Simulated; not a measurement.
With LDA in a plane-wave PAW code, MgSe in the rock salt structure (Fm-3m) relaxes to a = 5.392 Å. Se has 6 nearest neighbours from 2.70 Å (octahedral); Mg has 6 nearest neighbours from 2.70 Å (octahedral). Against the elements it lies at -1.29 eV/atom, with no fitted shifts.

The Kohn–Sham gap is 1.72 eV (indirect). The valence maximum lies at Γ and the conduction minimum at X (3 equivalent valleys). Electrons at the band edge weigh 0.23, 0.23, 0.49 mₑ (principal values).

An equation-of-state fit gives a bulk modulus of 69.1 GPa.

Measured, for comparison: a (Å) 5.460 [room temperature; as given in M J Lucero, T M Henderson, G E Scuseria, Journal of Physics Condensed Matter (2012), arXiv:1111.4515] against 5.392; ΔH_f (eV/atom) -1.52 [room temperature; 298 K; as given in Yubo Zhang, Daniil A. Kitchaev, Julia Yang et al., npj Computational Materials (2018), doi:10.1038/s41524-018-0065-z] against -1.29. The calculation is for a static lattice.

The LDA relaxation kept the symmetry of its start. The references are the lowest solids computed at this level, not always the standard phases. Scalar-relativistic: spin–orbit coupling is off unless named, which matters more the heavier the elements.

Potentials: the later of the program's two PAW sets.
